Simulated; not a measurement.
# C₂H₃ClFN: Born-Oppenheimer dynamics

Aim: follow C₂H₃ClFN for 50 steps with a Langevin thermostat (700 K) and see how far bonds stretch and how energy moves between motion and potential.

Computed with an electronic-structure code, Gaussian basis. Level: revPBE/6-31G*.

### 1 The relaxed structure

The structure was relaxed beforehand with PBE0-D4 in a triple-zeta def2 set.

SMILES `N=C(F)CCl`, 8 atoms, charge 0, spin multiplicity 1.

Atoms are counted from 1 here; the program's logs count them from 0.

Bond lengths: N1–C2 1.240 Å, N1–H6 1.017 Å, C2–F3 1.339 Å, C2–C4 1.499 Å, C4–Cl5 1.763 Å, C4–H7 1.091 Å, C4–H8 1.091 Å. Angles: C2–N1–H6 110.4°, N1–C2–F3 119.3°, N1–C2–C4 132.5°, F3–C2–C4 108.2°, C2–C4–Cl5 112.7°, C2–C4–H7 109.3°, C2–C4–H8 109.3°, Cl5–C4–H7 108.5°, Cl5–C4–H8 108.5°, H7–C4–H8 108.3°.

### 2 Dynamics

in.yaml reads:

```yaml
crystal:
  periodic: [false, false, false]
  atoms:
    - {symbol: N, position_ang: [0.628728, 1.050756, 1.161728]}
    - {symbol: C, position_ang: [0.453105, -0.048708, 0.616157]}
    - {symbol: F, position_ang: [1.022182, -1.140135, 1.142284]}
    - {symbol: C, position_ang: [-0.317364, -0.463856, -0.601117]}
    - {symbol: Cl, position_ang: [-1.120790, 0.890979, -1.394003]}
    - {symbol: H, position_ang: [0.137870, 1.781288, 0.651648]}
    - {symbol: H, position_ang: [0.361493, -0.930621, -1.315618]}
    - {symbol: H, position_ang: [-1.073123, -1.196804, -0.316777]}
basis:
  gaussian: {orbitals: "6-31G*"}
hamiltonian: {xc: {name: revPBE}}
md: {timestep: 2 fs, n_steps: 50, ensemble: nvt_langevin, temperature: 700, initial_velocities: maxwell_boltzmann, friction: 0.01, seed: 176}
```

On the command line:

```bash
$ dft run in.yaml --threads 2 --pin off --events-out ev --progress --plain --max-ram 4352MiB
```

The log of the run:

```text
Functional definition: revPBE
  name "revPBE"
  cite "Zhang & Yang, Phys. Rev. Lett. 80, 890 (1998) doi:10.1103/PhysRevLett.80.890"
  cite "Perdew, Burke & Ernzerhof, Phys. Rev. Lett. 77, 3865 (1996) doi:10.1103/PhysRevLett.77.3865"
  parameter kappa = 1.245
  parameter beta = 0.06672455060314922
  exchange = pbe_x(kappa = kappa, mu = beta*pi^2/3)
  correlation = pbe_c(beta = beta)
993 factors; their error is unknown
mean field evaluation 1: about -18840.3521 eV, gradient 5.8e1 eV
mean field evaluation 2: about -18820.2062 eV, gradient 1.0e2 eV
mean field evaluation 4: about -18847.0635 eV, gradient 7.8e0 eV
mean field evaluation 8: about -18847.2016 eV, gradient 1.5e-1 eV
mean field evaluation 16: about -18847.1324 eV, gradient 4.1e-4 eV
mean field -18847.13240318 eV, -692.6193407718 hartree, gradient 3.3e-5 eV, S^2 0.000000; 0 other end points of the search recorded, 0 dependent functions left out
the calculation of the forces begins
reference -18847.13242847 eV, -692.6193417013 hartree; 24, 24 occupied and 61, 61 virtual orbitals, 993 factors
md step     0: t =     0.00 fs  T =   612.5 K  F+E_penalty+E_count = -18847.13240318 eV  E_kin = 0.633374 eV  (29 SCF iters)
these checks for a lower state are left out or cut short: starts, cluster_reference, orbital_swaps, neighbouring_geometries, increment
993 factors; their error is unknown
mean field -18846.91910493 eV, -692.6115022056 hartree, gradient 1.7e-5 eV, S^2 0.000000; 0 other end points of the search recorded, 0 dependent functions left out
the calculation of the forces begins
reference -18846.91913021 eV, -692.6115031348 hartree; 24, 24 occupied and 61, 61 virtual orbitals, 993 factors
md step     1: t =     2.00 fs  T =   485.0 K  F+E_penalty+E_count = -18846.91910493 eV  E_kin = 0.501511 eV  (31 SCF iters)
these checks for a lower state are left out or cut short: starts, cluster_reference, orbital_swaps, neighbouring_geometries, increment
993 factors; their error is unknown
mean field evaluation 32: about -18846.9416 eV, gradient 1.8e-5 eV
mean field -18846.94163817 eV, -692.6123302869 hartree, gradient 1.8e-5 eV, S^2 0.000000; 0 other end points of the search recorded, 0 dependent functions left out
the calculation of the forces begins
reference -18846.94166326 eV, -692.6123312088 hartree; 24, 24 occupied and 61, 61 virtual orbitals, 993 factors
md step     2: t =     4.00 fs  T =   409.6 K  F+E_penalty+E_count = -18846.94163817 eV  E_kin = 0.423553 eV  (32 SCF iters)
[... from here on, the SCF cycles and remarks between the steps are left out ...]
md step     3: t =     6.00 fs  T =   292.0 K  F+E_penalty+E_count = -18846.75951918 eV  E_kin = 0.301927 eV  (32 SCF iters)
md step     4: t =     8.00 fs  T =   346.6 K  F+E_penalty+E_count = -18846.87479584 eV  E_kin = 0.358432 eV  (31 SCF iters)
md step     5: t =    10.00 fs  T =   490.7 K  F+E_penalty+E_count = -18847.00780412 eV  E_kin = 0.507376 eV  (30 SCF iters)
md step     6: t =    12.00 fs  T =   543.6 K  F+E_penalty+E_count = -18846.94285950 eV  E_kin = 0.562118 eV  (31 SCF iters)
md step     7: t =    14.00 fs  T =   543.6 K  F+E_penalty+E_count = -18847.00483050 eV  E_kin = 0.562079 eV  (32 SCF iters)
md step     8: t =    16.00 fs  T =   339.9 K  F+E_penalty+E_count = -18846.82950893 eV  E_kin = 0.351532 eV  (31 SCF iters)
md step     9: t =    18.00 fs  T =   398.9 K  F+E_penalty+E_count = -18846.87510469 eV  E_kin = 0.412464 eV  (30 SCF iters)
md step    10: t =    20.00 fs  T =   294.0 K  F+E_penalty+E_count = -18846.62409060 eV  E_kin = 0.303984 eV  (31 SCF iters)
md step    11: t =    22.00 fs  T =   348.7 K  F+E_penalty+E_count = -18846.79777368 eV  E_kin = 0.360630 eV  (31 SCF iters)
md step    12: t =    24.00 fs  T =   277.9 K  F+E_penalty+E_count = -18846.67858461 eV  E_kin = 0.287401 eV  (31 SCF iters)
md step    13: t =    26.00 fs  T =   407.0 K  F+E_penalty+E_count = -18846.86451160 eV  E_kin = 0.420885 eV  (32 SCF iters)
md step    14: t =    28.00 fs  T =   372.0 K  F+E_penalty+E_count = -18846.79838548 eV  E_kin = 0.384687 eV  (32 SCF iters)
md step    15: t =    30.00 fs  T =   439.2 K  F+E_penalty+E_count = -18846.89143159 eV  E_kin = 0.454146 eV  (32 SCF iters)
md step    16: t =    32.00 fs  T =   374.0 K  F+E_penalty+E_count = -18846.78062227 eV  E_kin = 0.386713 eV  (32 SCF iters)
md step    17: t =    34.00 fs  T =   365.9 K  F+E_penalty+E_count = -18846.74277398 eV  E_kin = 0.378394 eV  (32 SCF iters)
md step    18: t =    36.00 fs  T =   395.8 K  F+E_penalty+E_count = -18846.79258205 eV  E_kin = 0.409276 eV  (51 SCF iters)
md step    19: t =    38.00 fs  T =   387.2 K  F+E_penalty+E_count = -18846.76197459 eV  E_kin = 0.400356 eV  (30 SCF iters)
md step    20: t =    40.00 fs  T =   455.5 K  F+E_penalty+E_count = -18846.90861532 eV  E_kin = 0.470982 eV  (30 SCF iters)
md step    21: t =    42.00 fs  T =   560.5 K  F+E_penalty+E_count = -18846.90249379 eV  E_kin = 0.579595 eV  (31 SCF iters)
md step    22: t =    44.00 fs  T =   618.3 K  F+E_penalty+E_count = -18846.93405421 eV  E_kin = 0.639404 eV  (31 SCF iters)
md step    23: t =    46.00 fs  T =   603.2 K  F+E_penalty+E_count = -18846.88366578 eV  E_kin = 0.623745 eV  (31 SCF iters)
md step    24: t =    48.00 fs  T =   613.3 K  F+E_penalty+E_count = -18846.89186913 eV  E_kin = 0.634207 eV  (31 SCF iters)
md step    25: t =    50.00 fs  T =   557.4 K  F+E_penalty+E_count = -18846.79993090 eV  E_kin = 0.576405 eV  (32 SCF iters)
md step    26: t =    52.00 fs  T =   533.8 K  F+E_penalty+E_count = -18846.81302475 eV  E_kin = 0.552033 eV  (32 SCF iters)
md step    27: t =    54.00 fs  T =   595.6 K  F+E_penalty+E_count = -18846.83410576 eV  E_kin = 0.615888 eV  (30 SCF iters)
md step    28: t =    56.00 fs  T =   499.2 K  F+E_penalty+E_count = -18846.65185955 eV  E_kin = 0.516233 eV  (32 SCF iters)
md step    29: t =    58.00 fs  T =   512.0 K  F+E_penalty+E_count = -18846.75678963 eV  E_kin = 0.529452 eV  (32 SCF iters)
md step    30: t =    60.00 fs  T =   460.7 K  F+E_penalty+E_count = -18846.64816512 eV  E_kin = 0.476419 eV  (32 SCF iters)
md step    31: t =    62.00 fs  T =   624.4 K  F+E_penalty+E_count = -18846.80772052 eV  E_kin = 0.645729 eV  (32 SCF iters)
md step    32: t =    64.00 fs  T =   722.4 K  F+E_penalty+E_count = -18846.83994294 eV  E_kin = 0.746999 eV  (32 SCF iters)
md step    33: t =    66.00 fs  T =   746.3 K  F+E_penalty+E_count = -18846.86745336 eV  E_kin = 0.771706 eV  (32 SCF iters)
md step    34: t =    68.00 fs  T =   783.0 K  F+E_penalty+E_count = -18846.87826154 eV  E_kin = 0.809646 eV  (32 SCF iters)
md step    35: t =    70.00 fs  T =   715.7 K  F+E_penalty+E_count = -18846.71849338 eV  E_kin = 0.740073 eV  (32 SCF iters)
md step    36: t =    72.00 fs  T =   792.2 K  F+E_penalty+E_count = -18846.78781828 eV  E_kin = 0.819225 eV  (29 SCF iters)
md step    37: t =    74.00 fs  T =   771.1 K  F+E_penalty+E_count = -18846.73962914 eV  E_kin = 0.797368 eV  (31 SCF iters)
md step    38: t =    76.00 fs  T =   699.7 K  F+E_penalty+E_count = -18846.68951138 eV  E_kin = 0.723596 eV  (32 SCF iters)
md step    39: t =    78.00 fs  T =   731.2 K  F+E_penalty+E_count = -18846.82520961 eV  E_kin = 0.756149 eV  (32 SCF iters)
md step    40: t =    80.00 fs  T =   739.8 K  F+E_penalty+E_count = -18846.67586883 eV  E_kin = 0.765018 eV  (31 SCF iters)
md step    41: t =    82.00 fs  T =   680.6 K  F+E_penalty+E_count = -18846.62112154 eV  E_kin = 0.703769 eV  (32 SCF iters)
md step    42: t =    84.00 fs  T =   743.4 K  F+E_penalty+E_count = -18846.71021263 eV  E_kin = 0.768762 eV  (31 SCF iters)
md step    43: t =    86.00 fs  T =   632.3 K  F+E_penalty+E_count = -18846.62161595 eV  E_kin = 0.653858 eV  (31 SCF iters)
md step    44: t =    88.00 fs  T =   539.5 K  F+E_penalty+E_count = -18846.69261812 eV  E_kin = 0.557870 eV  (32 SCF iters)
md step    45: t =    90.00 fs  T =   566.1 K  F+E_penalty+E_count = -18846.74832160 eV  E_kin = 0.585436 eV  (31 SCF iters)
md step    46: t =    92.00 fs  T =   577.7 K  F+E_penalty+E_count = -18846.72269158 eV  E_kin = 0.597348 eV  (31 SCF iters)
md step    47: t =    94.00 fs  T =   652.3 K  F+E_penalty+E_count = -18846.81141888 eV  E_kin = 0.674530 eV  (31 SCF iters)
md step    48: t =    96.00 fs  T =   587.6 K  F+E_penalty+E_count = -18846.78930073 eV  E_kin = 0.607625 eV  (31 SCF iters)
md step    49: t =    98.00 fs  T =   636.9 K  F+E_penalty+E_count = -18846.74612252 eV  E_kin = 0.658633 eV  (31 SCF iters)
these checks for a lower state are left out or cut short: starts, cluster_reference, orbital_swaps, neighbouring_geometries, increment
993 factors; their error is unknown
mean field -18846.71245221 eV, -692.6039078582 hartree, gradient 1.9e-5 eV, S^2 0.000000; 0 other end points of the search recorded, 0 dependent functions left out
the calculation of the forces begins
reference -18846.71247777 eV, -692.6039087975 hartree; 24, 24 occupied and 61, 61 virtual orbitals, 993 factors
993 factors; their error is unknown
mean field evaluation 416: about -18846.7125 eV, gradient 4.0e-3 eV
mean field -18846.71245221 eV, -692.6039078582 hartree, gradient 2.0e-5 eV, S^2 0.000000; 1 other end points of the search recorded, 0 dependent functions left out
the calculation of the forces begins
reference -18846.71247777 eV, -692.6039087975 hartree; 24, 24 occupied and 61, 61 virtual orbitals, 993 factors
md step    50: t =   100.00 fs  T =   619.2 K  F+E_penalty+E_count = -18846.71245221 eV  E_kin = 0.640254 eV  (51 SCF iters)
Total energy: -18846.71247777 eV, -692.6039087975 hartree
Atom 0 at     0.620121     0.628717     1.720166 Å, force    -0.423002    -0.502668    -1.895204 eV/Å
Atom 1 at     0.521957    -0.202163     0.743515 Å, force     1.265858     0.108620    -0.672094 eV/Å
Atom 2 at     1.556626    -1.163607     0.639598 Å, force    -1.678004     0.560653     0.137978 eV/Å
Atom 3 at    -0.455713    -0.407257    -0.546064 Å, force     0.865487     0.258986     2.362952 eV/Å
Atom 4 at    -1.418412     1.063819    -1.035957 Å, force     0.140575    -0.780294     0.586775 eV/Å
Atom 5 at    -0.022278     1.396542     1.449532 Å, force    -0.388695    -0.038264     0.645681 eV/Å
Atom 6 at     0.138216    -0.660838    -1.391298 Å, force     0.916649    -0.176191    -0.930449 eV/Å
Atom 7 at    -1.008698    -1.330279    -0.273298 Å, force    -0.698868     0.569157    -0.235640 eV/Å
Dipole moment:    -0.272080    -0.147928    -0.323931 e Å
```

Run time: 69 s. Hardware: 2 threads of Arm Neoverse V1, shared host.

### 3 Frames and traces

Every 4 steps, with energies from the start:

| time (fs) | T (K) | potential (meV) | C2–C4 (Å) |
| --- | --- | --- | --- |
| 0.0 | 612 | 0.0 | 1.499 |
| 8.0 | 347 | 257.6 | 1.516 |
| 16.0 | 340 | 302.9 | 1.572 |
| 24.0 | 278 | 453.8 | 1.584 |
| 32.0 | 374 | 351.8 | 1.543 |
| 40.0 | 455 | 223.8 | 1.516 |
| 48.0 | 613 | 240.5 | 1.491 |
| 56.0 | 499 | 480.5 | 1.546 |
| 64.0 | 722 | 292.5 | 1.525 |
| 72.0 | 792 | 344.6 | 1.519 |
| 80.0 | 740 | 456.5 | 1.430 |
| 88.0 | 539 | 439.8 | 1.550 |
| 96.0 | 588 | 343.1 | 1.646 |

Positions (Å) and forces (eV/Å) at 100.0 fs:

```xyz
8

N     0.620    0.629    1.720   -0.423   -0.503   -1.895
C     0.522   -0.202    0.744    1.266    0.109   -0.672
F     1.557   -1.164    0.640   -1.678    0.561    0.138
C    -0.456   -0.407   -0.546    0.865    0.259    2.363
Cl   -1.418    1.064   -1.036    0.141   -0.780    0.587
H    -0.022    1.397    1.450   -0.389   -0.038    0.646
H     0.138   -0.661   -1.391    0.917   -0.176   -0.930
H    -1.009   -1.330   -0.273   -0.699    0.569   -0.236
```

### 4 Summary of results

| quantity | value |
| --- | --- |
| length | 50 steps of 2.0 fs |
| temperature, first and last frame | 612, 619 K |
| temperature, second half | mean 643 K, from 461 to 792 K |
| swing of the potential | 511 meV |
| range of C2–C4 | 1.428 to 1.646 Å |

**Reading.** From 612 K at the start the temperature swings between 278 and 792 K: with 8 atoms it has no steady value yet; starting near a minimum, about half of the kinetic energy flows into the potential. The first value differs from the one set because the log counts other degrees of freedom than the draw of velocities did. C2–C4 swings most, by 0.22 Å; no bond breaks. A run of 100 fs gives no averages.
